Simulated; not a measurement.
# BH3+ (doublet): correlated methods under varied settings at distance B1–H2 = 2.351 Å

What do other methods and options give for BH3+ (doublet) at this geometry, and how long do they take?

Program: an electronic-structure code, Gaussian basis. Level of theory: the settings change from run to run. These are calculated values, not measurements.

8 further runs of the same task are left out: 5 that didn't finish, 3 set aside as unsound or not needed.

## (1) The geometry

The geometry derives from a PBE0/def2-TZVP stationary point (not a proven minimum). One bond is set to the value named and the two fragments are kept rigid.

4 atoms, charge 1, spin multiplicity 2.

Atoms are counted from 1 here; the program's logs count them from 0.

Bond lengths: B1–H3 1.174 Å, B1–H4 1.276 Å. Angles: H3–B1–H4 145.8°.

## (2) CCSDT(Q)/STO-3G

File in.yaml:

```yaml
crystal:
  periodic: [false, false, false]
  atoms:
    - {symbol: B, position_ang: [0.000000, -0.044071, 0.132900]}
    - {symbol: H, position_ang: [0.000000, 1.278622, -1.810727]}
    - {symbol: H, position_ang: [0.000000, -0.044071, 1.307114]}
    - {symbol: H, position_ang: [0.000000, -0.761855, -0.921846]}
basis:
  gaussian: {orbitals: STO-3G}
total_charge: 1
magnetization: {spin_polarized: false, initial_magnetization: 1}
hamiltonian: {xc: {name: PBE}}
correlation: {method: ccsdt_q, electrons: outside_noble_gas}
accuracy: high
```

On the command line:

```sh
> dft run in.yaml --threads 1 --pin off --events-out ev --progress --plain --max-ram 2393MiB
```

Log:

```text
Functional definition: PBE
  name "PBE"
  cite "Perdew, Burke & Ernzerhof, Phys. Rev. Lett. 77, 3865 (1996) doi:10.1103/PhysRevLett.77.3865"
  parent pbe
  parameter kappa = 0.804
  parameter beta = 0.06672455060314922
  exchange = pbe_x(kappa = kappa, mu = beta*pi^2/3)
  correlation = pbe_c(beta = beta)
108 factors; integrals over basis functions are off by at most 2.9e-8 eV
mean field evaluation 1: about -699.3401 eV, gradient 7.0e0 eV
mean field evaluation 2: about -699.2939 eV, gradient 7.0e0 eV
mean field evaluation 4: about -700.5001 eV, gradient 2.3e0 eV
mean field evaluation 8: about -700.5667 eV, gradient 2.3e-1 eV
mean field evaluation 16: about -700.5679 eV, gradient 1.2e-5 eV
mean field -700.56792385 eV, -25.7453963395 hartree, gradient 9.2e-9 eV, S^2 0.750000; 0 other end points of the search recorded, 0 dependent functions left out
mean field evaluation 32: about -697.2255 eV, gradient 1.4e-4 eV
1 core orbitals not correlated: weight in the atoms' cores, before any rotation towards them, 1.000 or more for the frozen orbitals, at most 0.000 for the correlated occupied ones
reference -696.64465834 eV, -25.6012189912 hartree; 3, 2 occupied and 4, 5 virtual orbitals, 108 factors
second order -0.87470217 eV of doubles, -0.28897664 eV of singles
cycle   1  -1.53045437 eV  change   -3.7e-1 eV  update   7.6e-2
cycle   2  -1.78146363 eV  change   -2.5e-1 eV  update   3.7e-2
cycle   3  -1.78038811 eV  change    1.1e-3 eV  update   7.5e-3
cycle   4  -1.78423204 eV  change   -3.8e-3 eV  update   1.9e-3
cycle   5  -1.78235668 eV  change    1.9e-3 eV  update   6.6e-4
cycle   6  -1.78396617 eV  change   -1.6e-3 eV  update   2.8e-4
cycle   7  -1.78373898 eV  change    2.3e-4 eV  update   1.2e-4
cycle   8  -1.78374102 eV  change   -2.0e-6 eV  update   5.4e-5
cycle   9  -1.78374449 eV  change   -3.5e-6 eV  update   2.6e-5
cycle  10  -1.78373783 eV  change    6.7e-6 eV  update   9.6e-6
cycle  11  -1.78373557 eV  change    2.3e-6 eV  update   4.1e-6
cycle  12  -1.78373595 eV  change   -3.8e-7 eV  update   1.5e-6
cycle  13  -1.78373602 eV  change   -7.6e-8 eV  update   7.5e-7
cycle  14  -1.78373638 eV  change   -3.6e-7 eV  update   2.5e-7
cycle  15  -1.78373633 eV  change    4.9e-8 eV  update   9.6e-8
cycle  16  -1.78373626 eV  change    7.1e-8 eV  update   3.5e-8
cycle  17  -1.78373625 eV  change    8.0e-9 eV  update   2.8e-8
cycle  18  -1.78373625 eV  change   -3.9e-9 eV  update   3.0e-8
cycle  19  -1.78373625 eV  change    1.5e-9 eV  update   1.4e-8
cycle  20  -1.78373625 eV  change   -1.2e-9 eV  update   4.0e-9
cycle  21  -1.78373626 eV  change   -2.6e-9 eV  update   1.4e-9
cycle  22  -1.78373626 eV  change  -5.7e-10 eV  update  5.8e-10
perturbative correction -0.00046150 eV, -0.0000169599 hartree
WARN: these amplitudes may be one of several solutions (largest doubles amplitude 0.07, level shift 0.09 eV)
Total energy: -698.42885610 eV, -25.6667870495 hartree
```

Run time: 1.6 s. Hardware: 1 thread of AMD EPYC 7R43, shared host.

From the report: correlation -1.7842 eV; T1 0.087; largest double amplitude 0.07. The orbitals are Kohn-Sham ones, so correlation energy and T1 don't compare with those on Hartree-Fock orbitals. The report flags that the cluster equations may have other roots.

## (3) CISD/def2-mTZVP

in.yaml: that of step 2 with these lines changed.

```diff
@@ -8,7 +8,6 @@
 basis:
-  gaussian: {orbitals: STO-3G}
+  gaussian: {orbitals: def2-mTZVP}
 total_charge: 1
 magnetization: {spin_polarized: false, initial_magnetization: 1}
-hamiltonian: {xc: {name: PBE}}
-correlation: {method: ccsdt_q, electrons: outside_noble_gas}
-accuracy: high
+correlation: {active_space: {ras: {orbitals: [2, 1, 24], electrons: 5, max_holes: 2, max_particles: 2}, fixed_orbitals: true}}
+scf: {lower_state_search: off}
```

Same command.

Log:

```text
Functional definition: HF
  name "HF"
  cite "Fock, Z. Phys. 61, 126 (1930) doi:10.1007/BF01340294"
  parent pbe
  exchange = exact_x
  correlation = 0
these checks for a lower state are left out or cut short: stability, starts, cluster_reference, orbital_swaps, neighbouring_geometries, increment
284 factors; integrals over basis functions are off by at most 1.1e-3 eV
mean field evaluation 1: about -704.4614 eV, gradient 9.7e0 eV
mean field evaluation 2: about -704.4593 eV, gradient 9.7e0 eV
mean field evaluation 4: about -706.1515 eV, gradient 1.9e0 eV
mean field evaluation 8: about -706.2075 eV, gradient 3.2e-3 eV
mean field -706.20754848 eV, -25.9526487220 hartree, gradient 4.8e-6 eV, S^2 0.750000; 0 other end points of the search recorded, 0 dependent functions left out
reference -706.20754848 eV, -25.9526487220 hartree; 4, 3 occupied and 24, 25 virtual orbitals, 284 factors
state -708.02164361 eV, -26.0193154883 hartree
Total energy: -708.02164361 eV, -26.0193154883 hartree
Checks for a lower state left out: stability, starts, cluster_reference, orbital_swaps, neighbouring_geometries, increment
```

Wall time 0.3 s (1 thread of AMD EPYC 7R43, shared host).

From the report: 4,381 determinants.

## (4) HF/def2-mTZVP

in.yaml: that of step 3 with these lines changed.

```diff
@@ -10,4 +10,5 @@
 total_charge: 1
-magnetization: {spin_polarized: false, initial_magnetization: 1}
-correlation: {active_space: {ras: {orbitals: [2, 1, 24], electrons: 5, max_holes: 2, max_particles: 2}, fixed_orbitals: true}}
-scf: {lower_state_search: off}
+magnetization: {spin_polarized: true, initial_magnetization: 1}
+hamiltonian: {xc: hf}
+accuracy: high
+output: {orbitals: {seedname: orbitals}}
```

Launched as before.

Log:

```text
Functional definition: HF
  name "HF"
  cite "Fock, Z. Phys. 61, 126 (1930) doi:10.1007/BF01340294"
  parent pbe
  exchange = exact_x
  correlation = 0
547 factors; integrals over basis functions are off by at most 4.6e-9 eV
mean field evaluation 1: about -704.6251 eV, gradient 7.9e0 eV
mean field evaluation 2: about -704.6230 eV, gradient 7.9e0 eV
mean field evaluation 4: about -706.0958 eV, gradient 1.8e0 eV
mean field evaluation 8: about -706.2180 eV, gradient 1.9e-3 eV
mean field -706.21796079 eV, -25.9530313673 hartree, gradient 8.9e-9 eV, S^2 0.753376; 0 other end points of the search recorded, 0 dependent functions left out
reference -706.21796079 eV, -25.9530313673 hartree; 4, 3 occupied and 24, 25 virtual orbitals, 547 factors
Total energy: -706.21796079 eV, -25.9530313673 hartree
```

Wall time 0.18 s (1 thread of AMD EPYC 7R43, shared host).

From the report: ⟨S²⟩ of the determinant 0.753 (pure doublet: 0.75).

## (5) NEVPT4(SD)(1,3)/6-31G

in.yaml: that of step 4 with these lines changed.

```diff
@@ -8,7 +8,5 @@
 basis:
-  gaussian: {orbitals: def2-mTZVP}
+  gaussian: {orbitals: 6-31G}
 total_charge: 1
-magnetization: {spin_polarized: true, initial_magnetization: 1}
-hamiltonian: {xc: hf}
-accuracy: high
-output: {orbitals: {seedname: orbitals}}
+magnetization: {spin_polarized: false, initial_magnetization: 1}
+correlation: {method: fic_nevpt4_sd, electrons: all, active_space: {window: {electrons: 1, orbitals: 3}}}
```

Same command.

Log:

```text
Functional definition: HF
  name "HF"
  cite "Fock, Z. Phys. 61, 126 (1930) doi:10.1007/BF01340294"
  parent pbe
  exchange = exact_x
  correlation = 0
222 factors; integrals over basis functions are off by at most 3.0e-4 eV
mean field evaluation 1: about -704.4511 eV, gradient 8.4e0 eV
mean field evaluation 2: about -704.4474 eV, gradient 8.4e0 eV
mean field evaluation 4: about -705.7897 eV, gradient 1.1e0 eV
mean field evaluation 8: about -705.8004 eV, gradient 6.2e-4 eV
mean field -705.80039047 eV, -25.9376859410 hartree, gradient 1.4e-6 eV, S^2 0.750000; 0 other end points of the search recorded, 0 dependent functions left out
reference -705.80039047 eV, -25.9376859410 hartree; 4, 3 occupied and 11, 12 virtual orbitals, 222 factors
state -705.80039047 eV, -25.9376859410 hartree
state -705.80039047 eV, -25.9376859410 hartree; corrected -707.23281222 eV, -25.9903264693 hartree
WARN: 2 active orbitals are nearly empty or full. The corrections depend on them more than the energy does, and are more stable in an active space without them
Total energy: -707.23281222 eV, -25.9903264693 hartree
```

Run time: 0.33 s. Hardware: 1 thread of AMD EPYC 7R43, shared host.

From the report: 2 determinants; active occupations 1.00, 0.00, 0.00. The report marks this result as in doubt.

## (6) CASCI(5,7)/def2-mTZVP

in.yaml: that of step 5 with these lines changed.

```diff
@@ -8,5 +8,5 @@
 basis:
-  gaussian: {orbitals: 6-31G}
+  gaussian: {orbitals: def2-mTZVP}
 total_charge: 1
 magnetization: {spin_polarized: false, initial_magnetization: 1}
-correlation: {method: fic_nevpt4_sd, electrons: all, active_space: {window: {electrons: 1, orbitals: 3}}}
+correlation: {active_space: {window: {electrons: 5, orbitals: 7}, fixed_orbitals: true}}
```

Same command.

Log:

```text
Functional definition: HF
  name "HF"
  cite "Fock, Z. Phys. 61, 126 (1930) doi:10.1007/BF01340294"
  parent pbe
  exchange = exact_x
  correlation = 0
284 factors; integrals over basis functions are off by at most 1.1e-3 eV
mean field evaluation 1: about -704.4614 eV, gradient 9.7e0 eV
mean field evaluation 2: about -704.4593 eV, gradient 9.7e0 eV
mean field evaluation 4: about -706.1515 eV, gradient 1.9e0 eV
mean field evaluation 8: about -706.2075 eV, gradient 3.2e-3 eV
mean field -706.20754848 eV, -25.9526487220 hartree, gradient 4.8e-6 eV, S^2 0.750000; 0 other end points of the search recorded, 0 dependent functions left out
reference -706.20754848 eV, -25.9526487220 hartree; 4, 3 occupied and 24, 25 virtual orbitals, 284 factors
state -706.48244144 eV, -25.9627508518 hartree
Total energy: -706.48244144 eV, -25.9627508518 hartree
```

Run time: 0.15 s. Hardware: 1 thread of AMD EPYC 7R43, shared host.

From the report: 390 determinants; active occupations 2.00, 1.99, 1.00, 0.01, 0.01, 0.00, 0.00.

## (7) MRCISD+Q(relaxed)(7,4)/6-31G*

in.yaml: that of step 6 with these lines changed.

```diff
@@ -8,5 +8,6 @@
 basis:
-  gaussian: {orbitals: def2-mTZVP}
+  gaussian: {orbitals: "6-31G*"}
 total_charge: 1
 magnetization: {spin_polarized: false, initial_magnetization: 1}
-correlation: {active_space: {window: {electrons: 5, orbitals: 7}, fixed_orbitals: true}}
+correlation: {method: fic_mrcisd_q_relaxed, electrons: all, active_space: {window: {electrons: 7, orbitals: 4}}}
+scf: {lower_state_search: light}
```

Same command.

Log, cut to the lines that bear on the results:

```text
Functional definition: HF
  name "HF"
  cite "Fock, Z. Phys. 61, 126 (1930) doi:10.1007/BF01340294"
  parent pbe
[...]
236 factors; integrals over basis functions are off by at most 7.1e-4 eV
[...]
mean field -706.07854156 eV, -25.9479078049 hartree, gradient 2.8e-6 eV, S^2 0.750000; 0 other end points of the search recorded, 0 dependent functions left out
reference -706.07854156 eV, -25.9479078049 hartree; 4, 3 occupied and 17, 18 virtual orbitals, 236 factors
state -706.07854156 eV, -25.9479078049 hartree
contracted CI cycle   1: correlation 0.00000000 eV, 0.0000000000 hartree, residual 1.24e1 eV
contracted CI cycle   2: correlation -1.82606841 eV, -0.0671067762 hartree, residual 2.74e0 eV
contracted CI cycle   3: correlation -1.90781270 eV, -0.0701108236 hartree, residual 6.73e-1 eV
contracted CI cycle   4: correlation -1.91603757 eV, -0.0704130819 hartree, residual 2.97e-1 eV
contracted CI cycle   5: correlation -1.91743369 eV, -0.0704643885 hartree, residual 9.80e-2 eV
contracted CI cycle   6: correlation -1.91762790 eV, -0.0704715255 hartree, residual 3.96e-2 eV
contracted CI cycle   7: correlation -1.91764938 eV, -0.0704723148 hartree, residual 1.50e-2 eV
contracted CI cycle   8: correlation -1.91765262 eV, -0.0704724339 hartree, residual 4.50e-3 eV
contracted CI cycle   9: correlation -1.91765290 eV, -0.0704724444 hartree, residual 1.24e-3 eV
state -706.07854156 eV, -25.9479078049 hartree; corrected -708.07452346 eV, -26.0212587868 hartree
Total energy: -708.07452346 eV, -26.0212587868 hartree
```

Wall time 0.21 s (1 thread of AMD EPYC 7R43, shared host).

From the report: 4 determinants; active occupations 2.00, 2.00, 2.00, 1.00.

## (8) CCSD(T) on ROHF/6-31++G**

in.yaml: that of step 7 with these lines changed.

```diff
@@ -8,6 +8,6 @@
 basis:
-  gaussian: {orbitals: "6-31G*"}
+  gaussian: {orbitals: "6-31++G**"}
 total_charge: 1
 magnetization: {spin_polarized: false, initial_magnetization: 1}
-correlation: {method: fic_mrcisd_q_relaxed, electrons: all, active_space: {window: {electrons: 7, orbitals: 4}}}
-scf: {lower_state_search: light}
+hamiltonian: {pseudopotentials: {relativity: none}}
+correlation: {method: ccsd_t, electrons: all}
```

Same command.

Log, cut to the lines that bear on the results:

```text
Functional definition: HF
  name "HF"
  cite "Fock, Z. Phys. 61, 126 (1930) doi:10.1007/BF01340294"
  parent pbe
[...]
334 factors; integrals over basis functions are off by at most 1.3e-3 eV
[...]
mean field -706.16746710 eV, -25.9511757585 hartree, gradient 4.2e-6 eV, S^2 0.750000; 0 other end points of the search recorded, 0 dependent functions left out
[...]
reference -706.16746710 eV, -25.9511757585 hartree; 4, 3 occupied and 33, 34 virtual orbitals, 334 factors
second order -1.77163027 eV of doubles, -0.00414927 eV of singles
cycle   1  -2.10877802 eV  change   -3.3e-1 eV  update   4.2e-2
[...]
cycle  11  -2.25373663 eV  change   -1.2e-6 eV  update   5.9e-6
perturbative correction -0.02728506 eV, -0.0010027075 hartree
Total energy: -708.44848879 eV, -26.0350017595 hartree
```

Wall time 0.57 s (1 thread of AMD EPYC 7R43, shared host).

From the report: correlation -2.2810 eV; T1 0.015; largest double amplitude 0.06.

## (9) MP2 on UHF/cc-pVDZ

File in.yaml:

```yaml
crystal:
  periodic: [false, false, false]
  atoms:
    - {symbol: B, position_ang: [0.000000, -0.044071, 0.132900]}
    - {symbol: H, position_ang: [0.000000, 1.278622, -1.810727]}
    - {symbol: H, position_ang: [0.000000, -0.044071, 1.307114]}
    - {symbol: H, position_ang: [0.000000, -0.761855, -0.921846]}
basis:
  gaussian: {orbitals: cc-pVDZ}
total_charge: 1
magnetization: {spin_polarized: true, initial_magnetization: 1}
correlation: {method: mp2, electrons: all}
scf: {lower_state_search: light}
```

The command is unchanged.

Log:

```text
Functional definition: HF
  name "HF"
  cite "Fock, Z. Phys. 61, 126 (1930) doi:10.1007/BF01340294"
  parent pbe
  exchange = exact_x
  correlation = 0
261 factors; integrals over basis functions are off by at most 1.4e-3 eV
mean field evaluation 1: about -704.7366 eV, gradient 7.6e0 eV
mean field evaluation 2: about -704.7362 eV, gradient 7.6e0 eV
mean field evaluation 4: about -706.1026 eV, gradient 1.6e0 eV
mean field evaluation 8: about -706.1943 eV, gradient 1.6e-3 eV
mean field -706.19427977 eV, -25.9521611057 hartree, gradient 1.9e-6 eV, S^2 0.753979; 0 other end points of the search recorded, 0 dependent functions left out
reference -706.19427977 eV, -25.9521611057 hartree; 4, 3 occupied and 25, 26 virtual orbitals, 261 factors
second order -1.63245481 eV of doubles, -0.00000000 eV of singles
Total energy: -707.82673457 eV, -26.0121527133 hartree
```

It took 0.12 s on 1 thread of AMD EPYC 7R43, shared host.

From the report: ⟨S²⟩ of the determinant 0.754 (pure doublet: 0.75).

## (10) MRCISD+Q(3,6)/STO-3G

in.yaml: that of step 9 with these lines changed.

```diff
@@ -8,6 +8,5 @@
 basis:
-  gaussian: {orbitals: cc-pVDZ}
+  gaussian: {orbitals: STO-3G}
 total_charge: 1
-magnetization: {spin_polarized: true, initial_magnetization: 1}
-correlation: {method: mp2, electrons: all}
-scf: {lower_state_search: light}
+magnetization: {spin_polarized: false, initial_magnetization: 1}
+correlation: {method: fic_mrcisd_q, electrons: valence, active_space: {window: {electrons: 3, orbitals: 6}}}
```

Same command.

Log, cut to the lines that bear on the results:

```text
Functional definition: HF
  name "HF"
  cite "Fock, Z. Phys. 61, 126 (1930) doi:10.1007/BF01340294"
  parent pbe
[...]
97 factors; integrals over basis functions are off by at most 3.7e-5 eV
[...]
mean field -697.21919804 eV, -25.6223329357 hartree, gradient 5.1e-7 eV, S^2 0.750000; 0 other end points of the search recorded, 0 dependent functions left out
reference -697.21919804 eV, -25.6223329357 hartree; 4, 3 occupied and 4, 5 virtual orbitals, 97 factors
state -697.80961550 eV, -25.6440303773 hartree
contracted CI cycle   1: correlation 0.00000000 eV, 0.0000000000 hartree, residual 5.01e0 eV
contracted CI cycle   2: correlation -0.60626137 eV, -0.0222796944 hartree, residual 9.78e-1 eV
contracted CI cycle   3: correlation -0.62925690 eV, -0.0231247647 hartree, residual 1.95e-1 eV
contracted CI cycle   4: correlation -0.63060282 eV, -0.0231742261 hartree, residual 7.00e-2 eV
contracted CI cycle   5: correlation -0.63073032 eV, -0.0231789118 hartree, residual 1.60e-2 eV
contracted CI cycle   6: correlation -0.63073651 eV, -0.0231791394 hartree, residual 2.82e-3 eV
contracted CI cycle   7: correlation -0.63073674 eV, -0.0231791476 hartree, residual 5.74e-4 eV
state -697.80961550 eV, -25.6440303773 hartree; corrected -698.45180608 eV, -25.6676304460 hartree
Total energy: -698.45180608 eV, -25.6676304460 hartree
```

Run time: 0.39 s. Hardware: 1 thread of AMD EPYC 7R43, shared host.

From the report: 55 determinants; active occupations 1.97, 1.00, 0.02, 0.00, 0.00, 0.00.

## (11) The runs in one table

 † marks a result that the program doubts.

```csv
level,correlated,functions,energy (eV),time
CCSDT(Q)/STO-3G (on PBE orbitals) †,outside noble gas,8,-698.4289,1.6 s
CISD/def2-mTZVP,outside noble gas,28,-708.0216,0.3 s
HF/def2-mTZVP,,28,-706.2180,0.18 s
"NEVPT4(SD)(1,3)/6-31G †",all,15,-707.2328,0.33 s
"CASCI(5,7)/def2-mTZVP",,28,-706.4824,0.15 s
"MRCISD+Q(relaxed)(7,4)/6-31G*",all,21,-708.0745,0.21 s
CCSD(T) on ROHF/6-31++G**,all,37,-708.4485,0.57 s
MP2 on UHF/cc-pVDZ,all,29,-707.8267,0.12 s
"MRCISD+Q(3,6)/STO-3G",valence,8,-698.4518,0.39 s
```

## (12) Results

| quantity | value |
| --- | --- |
| runs | 9 |
| quickest | MP2 on UHF/cc-pVDZ, 0.12 s |
| slowest | CCSDT(Q)/STO-3G (on PBE orbitals) †, 1.6 s |

Total energies in different bases, with other cores or another treatment of relativity can't be set against each other. CCSDT(Q)/STO-3G (on PBE orbitals) † took 14 times as long as MP2 on UHF/cc-pVDZ; the jobs differ in more than the method.
